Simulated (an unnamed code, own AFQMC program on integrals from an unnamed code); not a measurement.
**AlBH₂ (singlet): AFQMC on the coupled-cluster ladder at distance B1–Al2 = 2.514 Å, cc-pVDZ**

Aim: compute AlBH₂ (singlet) with auxiliary-field quantum Monte Carlo on the same integrals as coupled cluster, and set the energies side by side.

Method: cc-pVDZ, frozen cores; program: unnamed code, Gaussian basis, and an in-house AFQMC program on its integrals; all values are calculated.

Plan: PBE (unrestricted); r2SCAN (unrestricted); PBE0 (unrestricted); B3LYP (unrestricted); wB97M-V (unrestricted); B2PLYP (unrestricted); CCSD(T) on RHF; CCSDT(Q) on RHF; Phaseless AFQMC, single-determinant trial on RHF; Free-projection AFQMC, CISD trial on RHF; Phaseless AFQMC, single-determinant trial on RHF; UHF; CCSD(T) on UHF; CCSDT(Q) on UHF; Phaseless AFQMC, CISD trial on UHF; Phaseless AFQMC, single-determinant trial on UHF; Free-projection AFQMC, CISD trial on UHF; Phaseless AFQMC, single-determinant trial on UHF.

2 further runs of the same task are left out: 2 that didn't finish.

**1. What is computed**

The geometry derives from a PBE0/def2-TZVP stationary point (not a proven minimum). One bond is set to the value named and the two fragments are kept rigid.

4 atoms, charge 0, spin multiplicity 1.

Atoms are counted from 1 here; the program's logs count them from 0.

Bond lengths: B1–H3 1.197 Å, Al2–H4 1.595 Å.

**2. PBE (unrestricted)**

in.yaml reads:

```yaml
crystal:
  periodic: [false, false, false]
  atoms:
    - {symbol: B, position_ang: [0.000000, -0.292014, 1.745346]}
    - {symbol: Al, position_ang: [0.000000, 0.139743, -0.731302]}
    - {symbol: H, position_ang: [0.000000, 0.311346, 2.779356]}
    - {symbol: H, position_ang: [0.000000, -0.920043, -1.923435]}
basis:
  gaussian: {orbitals: cc-pVDZ}
magnetization: {spin_polarized: true, initial_magnetization: 0}
hamiltonian: {xc: {name: PBE}}
output: {orbitals: {seedname: orbitals}}
```

Command:

```sh
$ dft run in.yaml --threads 1 --pin off --events-out ev --progress --plain --max-ram 1382MiB
```

The program printed:

```text
Functional definition: PBE
  name "PBE"
  cite "Perdew, Burke & Ernzerhof, Phys. Rev. Lett. 77, 3865 (1996) doi:10.1103/PhysRevLett.77.3865"
  parent pbe
  parameter kappa = 0.804
  parameter beta = 0.06672455060314922
  exchange = pbe_x(kappa = kappa, mu = beta*pi^2/3)
  correlation = pbe_c(beta = beta)
523 factors; their error is unknown
mean field evaluation 1: about -7292.4372 eV, gradient 1.8e1 eV
mean field evaluation 2: about -7279.6485 eV, gradient 3.2e1 eV
mean field evaluation 4: about -7295.2575 eV, gradient 6.5e0 eV
mean field evaluation 8: about -7295.8848 eV, gradient 4.2e-2 eV
mean field evaluation 16: about -7295.8523 eV, gradient 3.3e-5 eV
mean field evaluation 32: about -7295.9318 eV, gradient 9.0e-6 eV
mean field evaluation 64: about -7295.8523 eV, gradient 1.5e-6 eV
mean field evaluation 96: about -7295.8952 eV, gradient 1.3e0 eV
mean field evaluation 128: about -7295.5683 eV, gradient 1.2e0 eV
mean field -7295.93184583 eV, -268.1205499742 hartree, gradient 9.0e-6 eV, S^2 0.518130; 15 other end points of the search recorded, 0 dependent functions left out
reference -7295.93188215 eV, -268.1205513089 hartree; 10, 10 occupied and 32, 32 virtual orbitals, 523 factors
Total energy: -7295.93188215 eV, -268.1205513089 hartree
```

Wall time 4.8 s (1 thread of Intel Xeon Platinum 8488C (Sapphire Rapids), shared host).

From the report: ⟨S²⟩ of the determinant 0.518 (pure singlet: 0.00). The determinant is far from a pure spin state, so its energy mixes those of several spin states (harmless only where they are near-degenerate, as at dissociation).

**3. r2SCAN (unrestricted)**

Edit in.yaml of step 2 so:

```diff
@@ -10,3 +10,2 @@
 magnetization: {spin_polarized: true, initial_magnetization: 0}
-hamiltonian: {xc: {name: PBE}}
-output: {orbitals: {seedname: orbitals}}
+hamiltonian: {xc: {name: r2SCAN}}
```

Same command.

The program printed, shortened:

```text
Functional definition: r2SCAN
  name "r2SCAN"
  cite "Furness, Kaplan, Ning, Perdew & Sun, J. Phys. Chem. Lett. 11, 8208 (2020) doi:10.1021/acs.jpclett.0c02405"
  cite "Furness, Kaplan, Ning, Perdew & Sun, J. Phys. Chem. Lett. 11, 9248 (2020) doi:10.1021/acs.jpclett.0c03077"
  parent r2scan
[...]
523 factors; their error is unknown
[...]
mean field -7299.62538480 eV, -268.2562850276 hartree, gradient 8.8e-6 eV, S^2 0.710902; 16 other end points of the search recorded, 0 dependent functions left out
reference -7299.62539850 eV, -268.2562855309 hartree; 10, 10 occupied and 32, 32 virtual orbitals, 523 factors
Total energy: -7299.62539850 eV, -268.2562855309 hartree
```

Run time: 11 s. Hardware: 1 thread of Intel Xeon Platinum 8488C (Sapphire Rapids), shared host.

From the report: ⟨S²⟩ of the determinant 0.711 (pure singlet: 0.00). The determinant is far from a pure spin state, so its energy mixes those of several spin states (harmless only where they are near-degenerate, as at dissociation).

**4. PBE0 (unrestricted)**

Edit in.yaml of step 3 so:

```diff
@@ -10,2 +10,3 @@
 magnetization: {spin_polarized: true, initial_magnetization: 0}
-hamiltonian: {xc: {name: r2SCAN}}
+hamiltonian: {xc: {name: PBE0}}
+output: {orbitals: {seedname: orbitals}}
```

The command is unchanged.

The program printed, shortened:

```text
Functional definition: PBE0
  name "PBE0"
  cite "Adamo & Barone, J. Chem. Phys. 110, 6158 (1999) doi:10.1063/1.478522"
  cite "Perdew, Burke & Ernzerhof, Phys. Rev. Lett. 77, 3865 (1996) doi:10.1103/PhysRevLett.77.3865"
  parent pbe
[...]
401 factors; integrals over basis functions are off by at most 1.1e-3 eV
[...]
mean field -7296.68342192 eV, -268.1481698861 hartree, gradient 2.2e-6 eV, S^2 0.532540; 12 other end points of the search recorded, 0 dependent functions left out
reference -7296.68344919 eV, -268.1481708879 hartree; 10, 10 occupied and 32, 32 virtual orbitals, 401 factors
Total energy: -7296.68344919 eV, -268.1481708879 hartree
```

Wall time 7 s (1 thread of Intel Xeon Platinum 8488C (Sapphire Rapids), shared host).

From the report: ⟨S²⟩ of the determinant 0.533 (pure singlet: 0.00). The determinant is far from a pure spin state, so its energy mixes those of several spin states (harmless only where they are near-degenerate, as at dissociation).

**5. B3LYP (unrestricted)**

Edit in.yaml of step 4 so:

```diff
@@ -10,3 +10,2 @@
 magnetization: {spin_polarized: true, initial_magnetization: 0}
-hamiltonian: {xc: {name: PBE0}}
-output: {orbitals: {seedname: orbitals}}
+hamiltonian: {xc: {name: B3LYP}}
```

Same command.

The program printed, shortened:

```text
Functional definition: B3LYP
  name "B3LYP"
  cite "Stephens, Devlin, Chabalowski & Frisch, J. Phys. Chem. 98, 11623 (1994) doi:10.1021/j100096a001"
  cite "Becke, Phys. Rev. A 38, 3098 (1988) doi:10.1103/PhysRevA.38.3098"
  cite "Lee, Yang & Parr, Phys. Rev. B 37, 785 (1988) doi:10.1103/PhysRevB.37.785"
  cite "Vosko, Wilk & Nusair, Can. J. Phys. 58, 1200 (1980) doi:10.1139/p80-159"
[...]
401 factors; integrals over basis functions are off by at most 1.1e-3 eV
[...]
mean field -7301.71809368 eV, -268.3331906605 hartree, gradient 6.5e-6 eV, S^2 0.379132; 10 other end points of the search recorded, 0 dependent functions left out
reference -7301.71831417 eV, -268.3331987632 hartree; 10, 10 occupied and 32, 32 virtual orbitals, 401 factors
Total energy: -7301.71831417 eV, -268.3331987632 hartree
```

It took 3.9 s on 1 thread of Intel Xeon Platinum 8488C (Sapphire Rapids), shared host.

From the report: ⟨S²⟩ of the determinant 0.379 (pure singlet: 0.00).

**6. wB97M-V (unrestricted)**

Edit in.yaml of step 5 so:

```diff
@@ -10,2 +10,3 @@
 magnetization: {spin_polarized: true, initial_magnetization: 0}
-hamiltonian: {xc: {name: B3LYP}}
+hamiltonian: {xc: {name: wB97M-V}}
+output: {orbitals: {seedname: orbitals}}
```

Launched as before.

The program printed, shortened:

```text
Functional definition: wB97M-V
  name "wB97M-V"
  cite "Mardirossian & Head-Gordon, J. Chem. Phys. 144, 214110 (2016) doi:10.1063/1.4952647"
  cite "Becke, J. Chem. Phys. 107, 8554 (1997) doi:10.1063/1.475007"
  cite "Vydrov & Van Voorhis, J. Chem. Phys. 133, 244103 (2010) doi:10.1063/1.3521275"
  # Of w^i u^j: cxij and so on, Table III.
[...]
  gx(w, u) = 1 - cx + cx01*u + cx10*w
  gss(w, u) = css00 + css04*u^4 + css10*w + css20*w^2 + css43*w^4*u^3
  gos(w, u) = cos00 + cos10*w + (cos20 + cos21*u)*w^2 + (cos60 + cos61*u)*w^6
[...]
      + integral(e_c_pw_mod_opposite_spin*gos(b97_w_opposite, b97_u_opposite)) + vv10(b, c)
401 factors; integrals over basis functions are off by at most 1.1e-3 eV
152 factors; integrals over basis functions are off by at most 1.7e-5 eV
[...]
mean field -7299.76591092 eV, -268.2614492673 hartree, gradient 6.5e-6 eV, S^2 0.184232; 5 other end points of the search recorded, 0 dependent functions left out
reference -7299.76595169 eV, -268.2614507655 hartree; 10, 10 occupied and 32, 32 virtual orbitals, 401 factors
Total energy: -7299.76595169 eV, -268.2614507655 hartree
```

Wall time 8 s (1 thread of Intel Xeon Platinum 8488C (Sapphire Rapids), shared host).

From the report: ⟨S²⟩ of the determinant 0.184 (pure singlet: 0.00).

**7. B2PLYP (unrestricted)**

Edit in.yaml of step 6 so:

```diff
@@ -10,3 +10,3 @@
 magnetization: {spin_polarized: true, initial_magnetization: 0}
-hamiltonian: {xc: {name: wB97M-V}}
-output: {orbitals: {seedname: orbitals}}
+hamiltonian: {xc: {name: B2PLYP}}
+correlation: {electrons: outside_noble_gas}
```

Launched as before.

The program printed, shortened:

```text
Functional definition: B2PLYP
  name "B2PLYP"
  cite "Grimme, J. Chem. Phys. 124, 034108 (2006) doi:10.1063/1.2148954"
  cite "Becke, Phys. Rev. A 38, 3098 (1988) doi:10.1103/PhysRevA.38.3098"
  cite "Lee, Yang & Parr, Phys. Rev. B 37, 785 (1988) doi:10.1103/PhysRevB.37.785"
[...]
401 factors; integrals over basis functions are off by at most 1.1e-3 eV
[...]
mean field -7295.60367404 eV, -268.1084898831 hartree, gradient 2.9e-6 eV, S^2 0.614032; 8 other end points of the search recorded, 0 dependent functions left out
6 core orbitals not correlated: weight in the atoms' cores, before any rotation towards them, 1.000 or more for the frozen orbitals, at most 0.000 for the correlated occupied ones
reference -7295.60381447 eV, -268.1084950438 hartree; 4, 4 occupied and 32, 32 virtual orbitals, 401 factors
second order -3.90987785 eV of doubles, -0.00000000 eV of singles
Total energy: -7296.65948149 eV, -268.1472900912 hartree
```

Run time: 4.5 s. Hardware: 1 thread of Intel Xeon Platinum 8488C (Sapphire Rapids), shared host.

From the report: ⟨S²⟩ of the determinant 0.614 (pure singlet: 0.00). The determinant is far from a pure spin state, so its energy mixes those of several spin states (harmless only where they are near-degenerate, as at dissociation).

**8. CCSD(T) on RHF**

Edit in.yaml of step 7 so:

```diff
@@ -9,4 +9,3 @@
   gaussian: {orbitals: cc-pVDZ}
-magnetization: {spin_polarized: true, initial_magnetization: 0}
-hamiltonian: {xc: {name: B2PLYP}}
-correlation: {electrons: outside_noble_gas}
+magnetization: {spin_polarized: false}
+correlation: {method: ccsd_t, electrons: outside_noble_gas, hamiltonian_folder: ham}
```

Launched as before.

The program printed, shortened:

```text
Functional definition: HF
  name "HF"
  cite "Fock, Z. Phys. 61, 126 (1930) doi:10.1007/BF01340294"
  parent pbe
[...]
401 factors; integrals over basis functions are off by at most 1.1e-3 eV
[...]
mean field -7281.70085438 eV, -267.5975706843 hartree, gradient 1.8e-6 eV, S^2 0.000000; 2 other end points of the search recorded, 0 dependent functions left out; unrestricted orbitals would lower it
[...]
determinant -7281.70085438 eV, -267.5975706843 hartree, with singles and doubles -7286.39168993 eV, -267.7699557112 hartree
determinant -7278.82075569 eV, -267.4917290097 hartree, with singles and doubles -7284.05283055 eV, -267.6840042144 hartree
6 core orbitals not correlated: weight in the atoms' cores, before any rotation towards them, 1.000 or more for the frozen orbitals, at most 0.000 for the correlated occupied ones
reference -7281.70085438 eV, -267.5975706843 hartree; 4, 4 occupied and 32, 32 virtual orbitals, 401 factors
second order -3.49576991 eV of doubles, -0.00000000 eV of singles
cycle   1  -4.69004626 eV  change    7.9e-4 eV  update   2.3e-3
[...]
cycle   9  -4.68979974 eV  change    1.6e-6 eV  update   4.0e-6
perturbative correction -0.20788138 eV, -0.0076394998 hartree
Total energy: -7286.59853550 eV, -267.7775571458 hartree
```

Run time: 0.51 s. Hardware: 1 thread of Intel Xeon Platinum 8488C (Sapphire Rapids), shared host.

From the report: correlation -4.8977 eV; T1 0.039; largest double amplitude 0.25.

This run also writes the integrals to the folder ham.

**9. CCSDT(Q) on RHF**

Edit in.yaml of step 8 so:

```diff
@@ -10,2 +10,2 @@
 magnetization: {spin_polarized: false}
-correlation: {method: ccsd_t, electrons: outside_noble_gas, hamiltonian_folder: ham}
+correlation: {method: ccsdt_q, electrons: outside_noble_gas}
```

Launched as before.

The program printed, shortened:

```text
Functional definition: HF
  name "HF"
  cite "Fock, Z. Phys. 61, 126 (1930) doi:10.1007/BF01340294"
  parent pbe
[...]
770 factors; integrals over basis functions are off by at most 2.3e-7 eV
[...]
mean field -7281.70086751 eV, -267.5975711668 hartree, gradient 1.9e-6 eV, S^2 0.000000; 2 other end points of the search recorded, 0 dependent functions left out; unrestricted orbitals would lower it
[...]
determinant -7281.70086751 eV, -267.5975711668 hartree, with singles and doubles -7286.39170588 eV, -267.7699562973 hartree
determinant -7278.82077264 eV, -267.4917296327 hartree, with singles and doubles -7284.05283638 eV, -267.6840044287 hartree
6 core orbitals not correlated: weight in the atoms' cores, before any rotation towards them, 1.000 or more for the frozen orbitals, at most 0.000 for the correlated occupied ones
reference -7281.70086751 eV, -267.5975711668 hartree; 4, 4 occupied and 32, 32 virtual orbitals, 770 factors
second order -3.49581124 eV of doubles, -0.00000000 eV of singles
cycle   1  -4.22041082 eV  change   -7.2e-1 eV  update   1.1e-1
[...]
cycle  23  -4.95388595 eV  change   -9.3e-8 eV  update   2.6e-7
perturbative correction -0.01610724 eV, -0.0005919301 hartree
Total energy: -7286.67086070 eV, -267.7802150479 hartree
```

Wall time 2.5 s (1 thread of Intel Xeon Platinum 8488C (Sapphire Rapids), shared host).

From the report: correlation -4.9700 eV; T1 0.043; largest double amplitude 0.31.

**10. Phaseless AFQMC, single-determinant trial on RHF**

It reads the integrals that the CCSD(T) run on this determinant wrote.

Command:

```sh
$ afqmc ham --method phaseless --trial hf --walkers 140 --populations 1 --least-time 40 --time-step 0.005 --steps-per-block 20 --equilibration-blocks 112 --max-blocks 600 --target-error 0.00102 --factor-cut 1e-05 --seed 5753 --taylor-order 6
```

The program printed:

```text
orbitals 36  electrons 4 4  factors 264 of 401
reference energy -267.59757068 Eh
CCSD correlation -0.17234657 Eh in 15 cycles, weight of the determinant in the CISD state 0.8132
energy of the start -267.597571 Eh
 block  time / (1/Eh)  mean weight  energy / Eh
     1     0.100  1.0007  -267.619622
     2     0.200  1.0022  -267.638323
     3     0.300  1.0006  -267.652487
     4     0.400  1.0008  -267.667458
     5     0.500  1.0015  -267.678892
     6     0.600  0.9995  -267.687136
     7     0.700  0.9993  -267.695331
     8     0.800  1.0009  -267.702392
     9     0.900  1.0004  -267.708149
    10     1.000  1.0008  -267.713335
    18     1.800  0.9999  -267.737003
    35     3.500  1.0012  -267.768360
    52     5.200  0.9992  -267.767310
    69     6.900  1.0005  -267.763920
    86     8.600  0.9995  -267.797506
   103    10.300  0.9990  -267.757860
   120    12.000  1.0000  -267.761060
   137    13.700  0.9996  -267.775913
   154    15.400  1.0010  -267.782784
   171    17.100  1.0000  -267.788224
   188    18.800  1.0007  -267.788491
   205    20.500  1.0002  -267.813666
   222    22.200  1.0010  -267.813310
   239    23.900  1.0000  -267.837402
   256    25.600  0.9999  -267.776908
   273    27.300  1.0012  -267.842265
   290    29.000  0.9990  -267.764622
   307    30.700  0.9999  -267.782450
   324    32.400  1.0011  -267.752085
   341    34.100  1.0011  -267.758328
   358    35.800  1.0009  -267.773363
   375    37.500  0.9995  -267.773205
   392    39.200  0.9988  -267.784426
   409    40.900  1.0011  -267.776537
   426    42.600  0.9999  -267.766780
   443    44.300  1.0002  -267.788711
   460    46.000  1.0006  -267.764427
   477    47.700  1.0001  -267.788299
   494    49.400  1.0008  -267.766198
   511    51.100  0.9993  -267.780453
   528    52.800  0.9995  -267.780156
   545    54.500  0.9991  -267.776427
   562    56.200  0.9995  -267.756706
   579    57.900  0.9995  -267.775667
   596    59.600  1.0000  -267.776126
   613    61.300  0.9987  -267.783888
   630    63.000  0.9999  -267.793461
   647    64.700  0.9998  -267.787611
   664    66.400  1.0004  -267.769450
   681    68.100  0.9995  -267.810106
   698    69.800  0.9983  -267.762484
blocks merged  error / Eh  count
     1  0.000807  600
     2  0.001035  300
     4  0.001334  150
     8  0.001705  75
    16  0.002085  37
    32  0.002465  18
    64  0.003124  9
energy -267.782142 +/- 0.002465 Eh
```

Hardware: 1 thread of Intel Xeon Platinum 8488C (Sapphire Rapids), shared host.

Energy -7286.7233 ± 0.0671 eV. Caveats: constraint bias not in the error; error above the target. The error still grows with block length (0.0567 to 0.0850 eV), so the bar may be too small.

**11. Free-projection AFQMC, CISD trial on RHF**

It reads the integrals that the CCSD(T) run on this determinant wrote.

Command:

```sh
$ afqmc ham --method free --trial cisd --walkers 70 --time-step 0.03 --max-blocks 80 --target-error 0.00034 --factor-cut 1e-05 --seed 3534 --times 0,0.3,0.6,1.2,1.8,2.4,3.6,4.8,6 --taylor-order 8
```

The program printed:

```text
orbitals 36  electrons 4 4  factors 264 of 401
reference energy -267.59757068 Eh
CCSD correlation -0.17234657 Eh in 15 cycles, weight of the determinant in the CISD state 0.8132
repeat  energy at the last time / Eh  error
    10  -267.779327  0.001446
    20  -267.778851  0.001011
    30  -267.779947  0.001147
    40  -267.780035  0.001076
    50  -267.779779  0.001036
    60  -267.780234  0.000929
    70  -267.780047  0.000825
    80  -267.779498  0.000784
time / (1/Eh)  energy / Eh  error  mean overlap
  0.00  -267.769813  0.000176  1.2307
  0.30  -267.773264  0.000190  1.2298
  0.60  -267.775091  0.000271  1.2397
  1.20  -267.777237  0.000316  1.2542
  1.80  -267.778045  0.000329  1.2735
  2.40  -267.778473  0.000350  1.3032
  3.60  -267.779550  0.000503  1.2956
  4.80  -267.779593  0.000658  1.3021
  6.00  -267.779498  0.000784  1.2893
energy -267.779498 +/- 0.000784 Eh
```

Energy -7286.6513 ± 0.0213 eV. Caveats: remainder of the start not in the error; error above the target.

**12. Phaseless AFQMC, single-determinant trial on RHF (settings varied)**

It reads the integrals that the CCSD(T) run on this determinant wrote.

Command:

```sh
$ afqmc ham --method phaseless --trial hf --walkers 160 --populations 1 --least-time 40 --time-step 0.005 --steps-per-block 10 --equilibration-blocks 0 --max-blocks 30 --target-error 0.00068 --factor-cut 0.0001 --seed 5973 --taylor-order 6
```

The program printed:

```text
orbitals 36  electrons 4 4  factors 221 of 401
reference energy -267.59757068 Eh
CCSD correlation -0.17234442 Eh in 15 cycles, weight of the determinant in the CISD state 0.8132
energy of the start -267.597571 Eh
 block  time / (1/Eh)  mean weight  energy / Eh
     1     0.050  1.0003  -267.610223
     2     0.100  1.0014  -267.620160
     3     0.150  1.0010  -267.628970
     4     0.200  1.0002  -267.638901
     5     0.250  1.0017  -267.647076
     6     0.300  1.0004  -267.656871
     7     0.350  1.0004  -267.662085
     8     0.400  1.0006  -267.668155
     9     0.450  1.0007  -267.676496
    10     0.500  1.0009  -267.681738
    11     0.550  0.9998  -267.685385
    12     0.600  1.0012  -267.692578
    13     0.650  1.0008  -267.698398
    14     0.700  1.0001  -267.696632
    15     0.750  0.9995  -267.699876
    16     0.800  1.0011  -267.702817
    17     0.850  1.0006  -267.705428
    18     0.900  1.0004  -267.709203
    19     0.950  1.0004  -267.710846
    20     1.000  1.0000  -267.715119
    21     1.050  1.0006  -267.719977
    22     1.100  1.0000  -267.720554
    23     1.150  0.9998  -267.724236
    24     1.200  1.0003  -267.728998
    25     1.250  1.0010  -267.728028
    26     1.300  0.9999  -267.735082
    27     1.350  1.0004  -267.737233
    28     1.400  1.0003  -267.736079
    29     1.450  1.0006  -267.738694
    30     1.500  0.9999  -267.738968
blocks merged  error / Eh  count
     1  0.006848  30
     2  0.009823  15
energy -267.693820 +/- 0.006848 Eh
```

Energy -7284.3199 ± 0.1863 eV. The run doesn't count as converged. Caveats: constraint bias not in the error; error not settled; halves of the run differ; error above the target.

**13. UHF**

Edit in.yaml of step 9 so:

```diff
@@ -9,3 +9,4 @@
   gaussian: {orbitals: cc-pVDZ}
-magnetization: {spin_polarized: false}
-correlation: {method: ccsdt_q, electrons: outside_noble_gas}
+magnetization: {spin_polarized: true, initial_magnetization: 0}
+hamiltonian: {xc: hf}
+output: {orbitals: {seedname: orbitals}}
```

Command:

```sh
$ dft run in.yaml --threads 1 --pin off --events-out ev --progress --plain --max-ram 1382MiB
```

The program printed, shortened:

```text
Functional definition: HF
  name "HF"
  cite "Fock, Z. Phys. 61, 126 (1930) doi:10.1007/BF01340294"
  parent pbe
[...]
401 factors; integrals over basis functions are off by at most 1.1e-3 eV
[...]
mean field -7282.33515318 eV, -267.6208807355 hartree, gradient 1.6e-5 eV, S^2 0.822811; 7 other end points of the search recorded, 0 dependent functions left out
reference -7282.33515318 eV, -267.6208807355 hartree; 10, 10 occupied and 32, 32 virtual orbitals, 401 factors
Total energy: -7282.33515318 eV, -267.6208807355 hartree
```

Run time: 0.75 s. Hardware: 1 thread of Intel Xeon Platinum 8488C (Sapphire Rapids), shared host.

From the report: ⟨S²⟩ of the determinant 0.823 (pure singlet: 0.00). The determinant is far from a pure spin state, so its energy mixes those of several spin states (harmless only where they are near-degenerate, as at dissociation).

[end of part 1 of 2]
